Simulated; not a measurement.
**Ca, first-principles data**

Ca (fcc (Cu type), Fm-3m), a = b = c = 5.336 Å, α = β = γ = 90.00°; the cell used has 1 atom.

Space group Fm-3m (No. 225), fcc (Cu type); conventional cell a = b = c = 5.3360 Å, α = β = γ = 90.00°.

Method: LDA (plane waves, PAW). Structure relaxed to zero pressure with the same functional. Other levels are named where they apply.

### Cell and energy

- Volume per atom: 37.98 Å³
- Density: 1.75 g/cm³

### Electronic structure

- Electronic character = metallic (no gap)
- Density of states at the Fermi level = 1.4 states/eV per atom (mean over ±0.08 eV)

### Mechanics

- Bulk modulus (Birch–Murnaghan fit): 19.1 GPa
- Pressure derivative B′: 3.1
- Elastic constants (relaxed ions, GPa): C11 = 24.5, C12 = 17.2, C44 = 16.4
- Mechanical stability: stable (all eigenvalues of C positive)
- Hill bulk and shear moduli: 19.6 and 9.1 GPa
- Young's modulus: 23.6 GPa
- Poisson's ratio: 0.30
- Debye temperature from the elastic constants: 225 K

Measured values beside these (the calculation is for a static lattice, so differences also hold thermal and zero-point effects unless the basis says static lattice):

| quantity | measured | LDA | basis and source |
|---|---|---|---|
| a (Å) | 5.553 | 5.336 | static lattice; 0 K; as given in Gábor I. Csonka, John P. Perdew, Adrienn Ruzsinszky et al., Physical Review B (2009), arXiv:0903.4037 |
| B₀ (GPa) | 18.6 | 19.1 | static lattice; 0 K; corrected for temperature and zero-point phonon effects; sources disagree; as given in H. Levämäki, M. P. J. Punkkinen, K. Kokko et al., Physical Review B (2014), arXiv:1402.3671 |
| C44 (GPa) | 16.0 | 16.4 | temperature not stated; as given in Travis E. Jones, Mark E. Eberhart, Dennis P. Clougherty, Physical Review Letters (2010), arXiv:1012.0803 |

The LDA relaxation kept the symmetry of its start. As this level gives no gap, shear constants depend on the k-mesh and smearing (Fermi–Dirac, 0.1 eV here).

Potentials: the earlier of the program's two PAW sets. The files were generated under PBE; for other functionals the program regenerates the frozen cores, and for LDA and PBEsol the local potential too.
